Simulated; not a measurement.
# NaPH₂ (triplet): wave-function methods side by side at scale of all distances = 1.000, 6-31G

Aim: climb from Hartree-Fock through coupled cluster and multireference methods for NaPH₂ (triplet) at one geometry and basis, and see what each rung misses.

Program: an electronic-structure code, Gaussian basis. Level of theory: 6-31G, core rule «outside noble gas», up to 10 orbitals frozen. These are calculated values, not measurements.

To be run: UHF; CCSD(T) on ROHF; CCSD(T) on UHF; BCCD(T) on ROHF; CISD; CCSDT(Q) on ROHF; CCSDT(Q) on UHF; CASSCF and MRCISD+Q, 4 electrons in 4 orbitals; CASSCF and NEVPT2, 4 electrons in 4 orbitals; Full CI.

40 further runs of the same task are left out: 19 for a known fault of the program, 14 that didn't finish, 7 set aside as unsound or not needed.

## 1. The system

The geometry derives from a PBE0/def2-TZVP stationary point (not a proven minimum). All distances are scaled together.

4 atoms, charge 0, spin multiplicity 3.

Atoms are counted from 1 here; the program's logs count them from 0.

Bond lengths: P1–H3 1.428 Å, P1–H4 1.422 Å. Angles: H3–P1–H4 92.2°.

Geometry (Å):

```xyz
4
charge 0, multiplicity 3
P     0.0000    0.0431    1.4855
Na    0.0000   -0.0140   -2.2040
H     0.0000    0.3514    2.8796
H     0.0000   -1.3562    1.7401
```

In the tables R marks a restricted open-shell determinant and U an unrestricted one; 'pair' is the active space of 4 electrons in 4 orbitals; energies count from the table's Hartree-Fock row.

## 2. UHF

in.yaml reads:

```yaml
crystal:
  periodic: [false, false, false]
  atoms:
    - {symbol: P, position_ang: [0.000000, 0.043087, 1.485539]}
    - {symbol: Na, position_ang: [0.000000, -0.013997, -2.203989]}
    - {symbol: H, position_ang: [0.000000, 0.351389, 2.879640]}
    - {symbol: H, position_ang: [0.000000, -1.356203, 1.740145]}
basis:
  gaussian: {orbitals: 6-31G}
magnetization: {spin_polarized: true, initial_magnetization: 2}
hamiltonian: {xc: hf}
output: {orbitals: {seedname: orbitals}}
```

Started as:

```sh
$ dft run in.yaml --threads 1 --pin off --events-out ev --progress --plain --max-ram 2393MiB
```

Standard output:

```text
Functional definition: HF
  name "HF"
  cite "Fock, Z. Phys. 61, 126 (1930) doi:10.1007/BF01340294"
  parent pbe
  exchange = exact_x
  correlation = 0
336 factors; integrals over basis functions are off by at most 2.5e-4 eV
mean field evaluation 1: about -13704.5528 eV, gradient 5.6e0 eV
mean field evaluation 2: about -13704.5973 eV, gradient 5.7e0 eV
mean field evaluation 4: about -13705.0456 eV, gradient 4.9e-1 eV
mean field evaluation 8: about -13705.0559 eV, gradient 3.1e-3 eV
mean field -13705.05586488 eV, -503.6515134137 hartree, gradient 4.3e-5 eV, S^2 2.007693; 0 other end points of the search recorded, 0 dependent functions left out
reference -13705.05586488 eV, -503.6515134137 hartree; 15, 13 occupied and 15, 17 virtual orbitals, 336 factors
Total energy: -13705.05586488 eV, -503.6515134137 hartree
```

Wall time 0.86 s (1 thread of AMD EPYC 9B45, shared host).

From the report: ⟨S²⟩ of the determinant 2.008 (pure triplet: 2.00).

## 3. CCSD(T) on ROHF

in.yaml, as its differences from that of step 2:

```diff
@@ -9,4 +9,4 @@
   gaussian: {orbitals: 6-31G}
-magnetization: {spin_polarized: true, initial_magnetization: 2}
-hamiltonian: {xc: hf}
-output: {orbitals: {seedname: orbitals}}
+magnetization: {spin_polarized: false, initial_magnetization: 2}
+correlation: {method: ccsd_t, electrons: outside_noble_gas}
+output: {forces: true}
```

Launched as before.

Standard output:

```text
Functional definition: HF
  name "HF"
  cite "Fock, Z. Phys. 61, 126 (1930) doi:10.1007/BF01340294"
  parent pbe
  exchange = exact_x
  correlation = 0
336 factors; integrals over basis functions are off by at most 2.5e-4 eV
mean field evaluation 1: about -13704.5782 eV, gradient 7.1e0 eV
mean field evaluation 2: about -13704.6198 eV, gradient 7.2e0 eV
mean field evaluation 4: about -13705.0041 eV, gradient 3.0e-1 eV
mean field evaluation 8: about -13705.0080 eV, gradient 2.2e-2 eV
mean field evaluation 16: about -13705.0067 eV, gradient 3.0e-1 eV
mean field evaluation 32: about -13703.1917 eV, gradient 9.5e-2 eV
mean field evaluation 64: about -13701.7306 eV, gradient 7.5e0 eV
mean field -13705.00796885 eV, -503.6497532672 hartree, gradient 3.1e-6 eV, S^2 2.000000; 2 other end points of the search recorded, 0 dependent functions left out
determinant -13705.00796885 eV, -503.6497532672 hartree, with singles and doubles -13706.84764282 eV, -503.7173600386 hartree
determinant -13703.19400104 eV, -503.5830911798 hartree, with singles and doubles -13705.03266027 eV, -503.6506606601 hartree
determinant -13703.14633442 eV, -503.5813394638 hartree, with singles and doubles -13704.98511923 eV, -503.6489135590 hartree
10 core orbitals not correlated: weight in the atoms' cores, before any rotation towards them, 1.000 or more for the frozen orbitals, at most 0.000 for the correlated occupied ones
reference -13705.00796885 eV, -503.6497532672 hartree; 5, 3 occupied and 15, 17 virtual orbitals, 336 factors
second order -1.32728607 eV of doubles, -0.02631479 eV of singles
cycle   1  -1.83972325 eV  change   -4.9e-5 eV  update   2.4e-4
cycle   2  -1.83977205 eV  change   -4.9e-5 eV  update   1.5e-4
cycle   3  -1.83978726 eV  change   -1.5e-5 eV  update   6.0e-5
cycle   4  -1.83978588 eV  change    1.4e-6 eV  update   2.1e-5
cycle   5  -1.83979205 eV  change   -6.2e-6 eV  update   5.2e-6
cycle   6  -1.83979760 eV  change   -5.5e-6 eV  update   1.8e-6
cycle   7  -1.83979869 eV  change   -1.1e-6 eV  update   3.9e-7
perturbative correction -0.01686971 eV, -0.0006199504 hartree
the calculation of the forces begins
Total energy: -13706.86463725 eV, -503.7179845723 hartree
Atom 0 at     0.000000     0.043087     1.485539 Å, force     0.000000     0.543619    -0.732362 eV/Å
Atom 1 at     0.000000    -0.013997    -2.203989 Å, force     0.000000     0.016145    -0.016286 eV/Å
Atom 2 at     0.000000     0.351389     2.879640 Å, force    -0.000000     0.325008     0.711473 eV/Å
Atom 3 at     0.000000    -1.356203     1.740145 Å, force    -0.000000    -0.884772     0.037175 eV/Å
Dipole moment:    -0.000000    -0.005676     0.574717 e Å
```

It took 0.51 s on 1 thread of AMD EPYC 9B45, shared host.

From the report: correlation -1.8567 eV; T1 0.014; largest double amplitude 0.04.

## 4. CCSD(T) on UHF

in.yaml, as its differences from that of step 3:

```diff
@@ -9,3 +9,3 @@
   gaussian: {orbitals: 6-31G}
-magnetization: {spin_polarized: false, initial_magnetization: 2}
+magnetization: {spin_polarized: true, initial_magnetization: 2}
 correlation: {method: ccsd_t, electrons: outside_noble_gas}
```

Same command.

Standard output:

```text
Functional definition: HF
  name "HF"
  cite "Fock, Z. Phys. 61, 126 (1930) doi:10.1007/BF01340294"
  parent pbe
  exchange = exact_x
  correlation = 0
336 factors; integrals over basis functions are off by at most 2.5e-4 eV
mean field evaluation 1: about -13704.5528 eV, gradient 5.6e0 eV
mean field evaluation 2: about -13704.5973 eV, gradient 5.7e0 eV
mean field evaluation 4: about -13705.0456 eV, gradient 4.9e-1 eV
mean field evaluation 8: about -13705.0559 eV, gradient 3.1e-3 eV
mean field evaluation 16: about -13704.9896 eV, gradient 4.9e-1 eV
mean field evaluation 32: about -13703.2419 eV, gradient 1.0e-2 eV
mean field evaluation 64: about -13702.7913 eV, gradient 5.2e-2 eV
mean field -13705.05586488 eV, -503.6515134137 hartree, gradient 2.6e-6 eV, S^2 2.007693; 2 other end points of the search recorded, 0 dependent functions left out
determinant -13705.05586488 eV, -503.6515134137 hartree, with singles and doubles -13706.84833961 eV, -503.7173856450 hartree
determinant -13703.24199812 eV, -503.5848550398 hartree, with singles and doubles -13705.03230084 eV, -503.6506474512 hartree
determinant -13703.19683235 eV, -503.5831952283 hartree, with singles and doubles -13704.98693508 eV, -503.6489802903 hartree
10 core orbitals not correlated: weight in the atoms' cores, before any rotation towards them, 1.000 or more for the frozen orbitals, at most 0.000 for the correlated occupied ones
reference -13705.05586488 eV, -503.6515134137 hartree; 5, 3 occupied and 15, 17 virtual orbitals, 336 factors
second order -1.31479746 eV of doubles, -0.00000000 eV of singles
cycle   1  -1.79253353 eV  change   -5.9e-5 eV  update   2.4e-4
cycle   2  -1.79258010 eV  change   -4.7e-5 eV  update   1.5e-4
cycle   3  -1.79259333 eV  change   -1.3e-5 eV  update   6.0e-5
cycle   4  -1.79259051 eV  change    2.8e-6 eV  update   2.2e-5
cycle   5  -1.79259802 eV  change   -7.5e-6 eV  update   5.6e-6
cycle   6  -1.79260439 eV  change   -6.4e-6 eV  update   1.9e-6
cycle   7  -1.79260566 eV  change   -1.3e-6 eV  update   4.1e-7
perturbative correction -0.01697627 eV, -0.0006238663 hartree
the calculation of the forces begins
Total energy: -13706.86544680 eV, -503.7180143230 hartree
Atom 0 at     0.000000     0.043087     1.485539 Å, force     0.000000     0.543594    -0.732007 eV/Å
Atom 1 at     0.000000    -0.013997    -2.203989 Å, force     0.000000     0.016113    -0.016412 eV/Å
Atom 2 at     0.000000     0.351389     2.879640 Å, force    -0.000000     0.324890     0.711280 eV/Å
Atom 3 at     0.000000    -1.356203     1.740145 Å, force     0.000000    -0.884598     0.037140 eV/Å
Dipole moment:    -0.000000    -0.005843     0.574244 e Å
```

Run time: 0.48 s. Hardware: 1 thread of AMD EPYC 9B45, shared host.

From the report: ⟨S²⟩ of the determinant 2.008 (pure triplet: 2.00); correlation -1.8096 eV; T1 0.009; largest double amplitude 0.04.

## 5. BCCD(T) on ROHF

in.yaml, as its differences from that of step 4:

```diff
@@ -9,4 +9,3 @@
   gaussian: {orbitals: 6-31G}
-magnetization: {spin_polarized: true, initial_magnetization: 2}
-correlation: {method: ccsd_t, electrons: outside_noble_gas}
-output: {forces: true}
+magnetization: {spin_polarized: false, initial_magnetization: 2}
+correlation: {method: bccd_t, electrons: outside_noble_gas}
```

Same command.

Standard output:

```text
Functional definition: HF
  name "HF"
  cite "Fock, Z. Phys. 61, 126 (1930) doi:10.1007/BF01340294"
  parent pbe
  exchange = exact_x
  correlation = 0
336 factors; integrals over basis functions are off by at most 2.5e-4 eV
mean field evaluation 1: about -13704.5782 eV, gradient 7.1e0 eV
mean field evaluation 2: about -13704.6198 eV, gradient 7.2e0 eV
mean field evaluation 4: about -13705.0041 eV, gradient 3.0e-1 eV
mean field evaluation 8: about -13705.0080 eV, gradient 2.2e-2 eV
mean field evaluation 16: about -13705.0067 eV, gradient 3.0e-1 eV
mean field evaluation 32: about -13703.1917 eV, gradient 9.5e-2 eV
mean field evaluation 64: about -13701.7306 eV, gradient 7.5e0 eV
mean field -13705.00796885 eV, -503.6497532672 hartree, gradient 3.1e-6 eV, S^2 2.000000; 2 other end points of the search recorded, 0 dependent functions left out
determinant -13705.00796885 eV, -503.6497532672 hartree, with singles and doubles -13706.84764282 eV, -503.7173600386 hartree
determinant -13703.19400104 eV, -503.5830911798 hartree, with singles and doubles -13705.03266027 eV, -503.6506606601 hartree
determinant -13703.14633442 eV, -503.5813394638 hartree, with singles and doubles -13704.98511923 eV, -503.6489135590 hartree
10 core orbitals not correlated: weight in the atoms' cores, before any rotation towards them, 1.000 or more for the frozen orbitals, at most 0.000 for the correlated occupied ones
reference -13705.00796885 eV, -503.6497532672 hartree; 5, 3 occupied and 15, 17 virtual orbitals, 336 factors
second order -1.32728607 eV of doubles, -0.02631479 eV of singles
cycle   1  -1.84003829 eV  change   -3.6e-4 eV  update   1.7e-3
cycle   2  -1.83943129 eV  change    6.1e-4 eV  update   8.8e-4
cycle   3  -1.83930389 eV  change    1.3e-4 eV  update   3.8e-4
cycle   4  -1.83932886 eV  change   -2.5e-5 eV  update   8.0e-5
cycle   5  -1.83932400 eV  change    4.9e-6 eV  update   2.1e-5
cycle   6  -1.83931978 eV  change    4.2e-6 eV  update   9.7e-6
perturbative correction -0.01716412 eV, -0.0006307697 hartree
Total energy: -13706.86445275 eV, -503.7179777920 hartree
```

It took 0.42 s on 1 thread of AMD EPYC 9B45, shared host.

From the report: correlation -1.8565 eV; largest double amplitude 0.04.

## 6. CISD

in.yaml, as its differences from that of step 5:

```diff
@@ -10,2 +10,2 @@
 magnetization: {spin_polarized: false, initial_magnetization: 2}
-correlation: {method: bccd_t, electrons: outside_noble_gas}
+correlation: {active_space: {ras: {orbitals: [3, 2, 15], electrons: 8, max_holes: 2, max_particles: 2}, fixed_orbitals: true}}
```

Same command.

Standard output:

```text
Functional definition: HF
  name "HF"
  cite "Fock, Z. Phys. 61, 126 (1930) doi:10.1007/BF01340294"
  parent pbe
  exchange = exact_x
  correlation = 0
336 factors; integrals over basis functions are off by at most 2.5e-4 eV
mean field evaluation 1: about -13704.5782 eV, gradient 7.1e0 eV
mean field evaluation 2: about -13704.6198 eV, gradient 7.2e0 eV
mean field evaluation 4: about -13705.0041 eV, gradient 3.0e-1 eV
mean field evaluation 8: about -13705.0080 eV, gradient 2.2e-2 eV
mean field -13705.00796885 eV, -503.6497532672 hartree, gradient 3.1e-6 eV, S^2 2.000000; 0 other end points of the search recorded, 0 dependent functions left out
reference -13705.00796885 eV, -503.6497532672 hartree; 15, 13 occupied and 15, 17 virtual orbitals, 336 factors
state -13706.79670934 eV, -503.7154882677 hartree
Total energy: -13706.79670934 eV, -503.7154882677 hartree
```

Wall time 0.24 s (1 thread of AMD EPYC 9B45, shared host).

From the report: 10,172 determinants.

## 7. CCSDT(Q) on ROHF

in.yaml, as its differences from that of step 6:

```diff
@@ -10,2 +10,2 @@
 magnetization: {spin_polarized: false, initial_magnetization: 2}
-correlation: {active_space: {ras: {orbitals: [3, 2, 15], electrons: 8, max_holes: 2, max_particles: 2}, fixed_orbitals: true}}
+correlation: {method: ccsdt_q, electrons: outside_noble_gas}
```

The command is unchanged.

Standard output:

```text
Functional definition: HF
  name "HF"
  cite "Fock, Z. Phys. 61, 126 (1930) doi:10.1007/BF01340294"
  parent pbe
  exchange = exact_x
  correlation = 0
589 factors; integrals over basis functions are off by at most 2.2e-7 eV
mean field evaluation 1: about -13704.6243 eV, gradient 7.2e0 eV
mean field evaluation 2: about -13704.6247 eV, gradient 7.2e0 eV
mean field evaluation 4: about -13705.0070 eV, gradient 3.0e-1 eV
mean field evaluation 8: about -13705.0081 eV, gradient 1.7e-5 eV
mean field evaluation 16: about -13705.0079 eV, gradient 9.0e-2 eV
mean field evaluation 32: about -13703.1476 eV, gradient 1.8e-1 eV
mean field -13705.00806485 eV, -503.6497567951 hartree, gradient 2.9e-6 eV, S^2 2.000000; 2 other end points of the search recorded, 0 dependent functions left out
mean field evaluation 64: about -13705.0560 eV, gradient 1.3e-4 eV
determinant -13705.00806485 eV, -503.6497567951 hartree, with singles and doubles -13706.84773178 eV, -503.7173633078 hartree
determinant -13703.19411382 eV, -503.5830953243 hartree, with singles and doubles -13705.03276568 eV, -503.6506645338 hartree
determinant -13703.14644581 eV, -503.5813435571 hartree, with singles and doubles -13704.98721999 eV, -503.6489907607 hartree
10 core orbitals not correlated: weight in the atoms' cores, before any rotation towards them, 1.000 or more for the frozen orbitals, at most 0.000 for the correlated occupied ones
reference -13705.00806485 eV, -503.6497567951 hartree; 5, 3 occupied and 15, 17 virtual orbitals, 589 factors
second order -1.32730660 eV of doubles, -0.02631412 eV of singles
cycle   1  -1.67870427 eV  change   -3.2e-1 eV  update   4.9e-2
cycle   2  -1.85052641 eV  change   -1.7e-1 eV  update   2.1e-2
cycle   3  -1.86089953 eV  change   -1.0e-2 eV  update   5.9e-3
cycle   4  -1.86187083 eV  change   -9.7e-4 eV  update   2.4e-3
cycle   5  -1.86184802 eV  change    2.3e-5 eV  update   1.1e-3
cycle   6  -1.86191229 eV  change   -6.4e-5 eV  update   4.4e-4
cycle   7  -1.86203831 eV  change   -1.3e-4 eV  update   1.6e-4
cycle   8  -1.86205811 eV  change   -2.0e-5 eV  update   6.7e-5
cycle   9  -1.86203601 eV  change    2.2e-5 eV  update   2.9e-5
cycle  10  -1.86203573 eV  change    2.8e-7 eV  update   1.3e-5
cycle  11  -1.86203558 eV  change    1.5e-7 eV  update   6.4e-6
cycle  12  -1.86203624 eV  change   -6.6e-7 eV  update   2.4e-6
cycle  13  -1.86203570 eV  change    5.3e-7 eV  update   1.2e-6
cycle  14  -1.86203497 eV  change    7.4e-7 eV  update   7.4e-7
perturbative correction -0.00100097 eV, -0.0000367850 hartree
Total energy: -13706.87110079 eV, -503.7182221030 hartree
```

It took 1.6 s on 1 thread of AMD EPYC 9B45, shared host.

From the report: correlation -1.8630 eV; T1 0.014; largest double amplitude 0.04.

## 8. CCSDT(Q) on UHF

in.yaml, as its differences from that of step 7:

```diff
@@ -9,3 +9,3 @@
   gaussian: {orbitals: 6-31G}
-magnetization: {spin_polarized: false, initial_magnetization: 2}
+magnetization: {spin_polarized: true, initial_magnetization: 2}
 correlation: {method: ccsdt_q, electrons: outside_noble_gas}
```

Launched as before.

Standard output:

```text
Functional definition: HF
  name "HF"
  cite "Fock, Z. Phys. 61, 126 (1930) doi:10.1007/BF01340294"
  parent pbe
  exchange = exact_x
  correlation = 0
589 factors; integrals over basis functions are off by at most 2.2e-7 eV
mean field evaluation 1: about -13704.5995 eV, gradient 5.7e0 eV
mean field evaluation 2: about -13704.6005 eV, gradient 5.7e0 eV
mean field evaluation 4: about -13705.0468 eV, gradient 4.9e-1 eV
mean field evaluation 8: about -13705.0560 eV, gradient 7.3e-3 eV
mean field evaluation 16: about -13705.0527 eV, gradient 2.0e-1 eV
mean field evaluation 32: about -13703.1774 eV, gradient 5.9e-1 eV
mean field evaluation 64: about -13702.1972 eV, gradient 3.7e-3 eV
mean field -13705.05595864 eV, -503.6515168596 hartree, gradient 1.3e-6 eV, S^2 2.007692; 3 other end points of the search recorded, 0 dependent functions left out
determinant -13705.05595864 eV, -503.6515168596 hartree, with singles and doubles -13706.84842885 eV, -503.7173889245 hartree
determinant -13703.24210845 eV, -503.5848590943 hartree, with singles and doubles -13705.03240673 eV, -503.6506513427 hartree
determinant -13703.19694107 eV, -503.5831992238 hartree, with singles and doubles -13704.98703878 eV, -503.6489841012 hartree
determinant -13702.79101247 eV, -503.5682816231 hartree, with singles and doubles -13704.63444024 eV, -503.6360263440 hartree
10 core orbitals not correlated: weight in the atoms' cores, before any rotation towards them, 1.000 or more for the frozen orbitals, at most 0.000 for the correlated occupied ones
reference -13705.05595864 eV, -503.6515168596 hartree; 5, 3 occupied and 15, 17 virtual orbitals, 589 factors
second order -1.31481845 eV of doubles, -0.00000000 eV of singles
cycle   1  -1.63174425 eV  change   -3.2e-1 eV  update   4.9e-2
cycle   2  -1.80248085 eV  change   -1.7e-1 eV  update   2.2e-2
cycle   3  -1.81378517 eV  change   -1.1e-2 eV  update   6.2e-3
cycle   4  -1.81481250 eV  change   -1.0e-3 eV  update   2.5e-3
cycle   5  -1.81484962 eV  change   -3.7e-5 eV  update   1.1e-3
cycle   6  -1.81496241 eV  change   -1.1e-4 eV  update   4.4e-4
cycle   7  -1.81508802 eV  change   -1.3e-4 eV  update   1.7e-4
cycle   8  -1.81510456 eV  change   -1.7e-5 eV  update   7.1e-5
cycle   9  -1.81508215 eV  change    2.2e-5 eV  update   3.2e-5
cycle  10  -1.81508295 eV  change   -8.0e-7 eV  update   1.4e-5
cycle  11  -1.81508349 eV  change   -5.4e-7 eV  update   6.7e-6
cycle  12  -1.81508424 eV  change   -7.5e-7 eV  update   2.7e-6
cycle  13  -1.81508367 eV  change    5.7e-7 eV  update   1.4e-6
cycle  14  -1.81508278 eV  change    8.9e-7 eV  update   8.6e-7
cycle  15  -1.81508261 eV  change    1.8e-7 eV  update   3.4e-7
perturbative correction -0.00101192 eV, -0.0000371874 hartree
Total energy: -13706.87205317 eV, -503.7182571024 hartree
```

It took 1.5 s on 1 thread of AMD EPYC 9B45, shared host.

From the report: ⟨S²⟩ of the determinant 2.008 (pure triplet: 2.00); correlation -1.8161 eV; T1 0.009; largest double amplitude 0.04.

## 9. CASSCF and MRCISD+Q, 4 electrons in 4 orbitals

in.yaml, as its differences from that of step 8:

```diff
@@ -9,3 +9,3 @@
   gaussian: {orbitals: 6-31G}
-magnetization: {spin_polarized: true, initial_magnetization: 2}
-correlation: {method: ccsdt_q, electrons: outside_noble_gas}
+magnetization: {spin_polarized: false, initial_magnetization: 2}
+correlation: {method: fic_mrcisd_q, electrons: outside_noble_gas, active_space: {window: {electrons: 4, orbitals: 4}}}
```

Same command.

Standard output:

```text
Functional definition: HF
  name "HF"
  cite "Fock, Z. Phys. 61, 126 (1930) doi:10.1007/BF01340294"
  parent pbe
  exchange = exact_x
  correlation = 0
336 factors; integrals over basis functions are off by at most 2.5e-4 eV
mean field evaluation 1: about -13704.5782 eV, gradient 7.1e0 eV
mean field evaluation 2: about -13704.6198 eV, gradient 7.2e0 eV
mean field evaluation 4: about -13705.0041 eV, gradient 3.0e-1 eV
mean field evaluation 8: about -13705.0080 eV, gradient 2.2e-2 eV
mean field -13705.00796885 eV, -503.6497532672 hartree, gradient 3.1e-6 eV, S^2 2.000000; 0 other end points of the search recorded, 0 dependent functions left out
reference -13705.00796885 eV, -503.6497532672 hartree; 15, 13 occupied and 15, 17 virtual orbitals, 336 factors
state -13705.50070114 eV, -503.6678608450 hartree
contracted CI cycle   1: correlation 0.00000000 eV, 0.0000000000 hartree, residual 7.49e0 eV
contracted CI cycle   2: correlation -1.26119684 eV, -0.0463481289 hartree, residual 1.52e0 eV
contracted CI cycle   3: correlation -1.31927252 eV, -0.0484823707 hartree, residual 5.07e-1 eV
contracted CI cycle   4: correlation -1.32501087 eV, -0.0486932513 hartree, residual 1.76e-1 eV
contracted CI cycle   5: correlation -1.32573609 eV, -0.0487199027 hartree, residual 6.21e-2 eV
contracted CI cycle   6: correlation -1.32584287 eV, -0.0487238267 hartree, residual 2.19e-2 eV
contracted CI cycle   7: correlation -1.32585477 eV, -0.0487242641 hartree, residual 7.57e-3 eV
contracted CI cycle   8: correlation -1.32585608 eV, -0.0487243123 hartree, residual 2.64e-3 eV
contracted CI cycle   9: correlation -1.32585624 eV, -0.0487243183 hartree, residual 8.33e-4 eV
state -13705.50070114 eV, -503.6678608450 hartree; corrected -13706.87717187 eV, -503.7184452112 hartree
Total energy: -13706.87717187 eV, -503.7184452112 hartree
```

Run time: 0.36 s. Hardware: 1 thread of AMD EPYC 9B45, shared host.

From the report: 18 determinants; active occupations 1.97, 1.00, 1.00, 0.03.

[end of part 1 of 2]
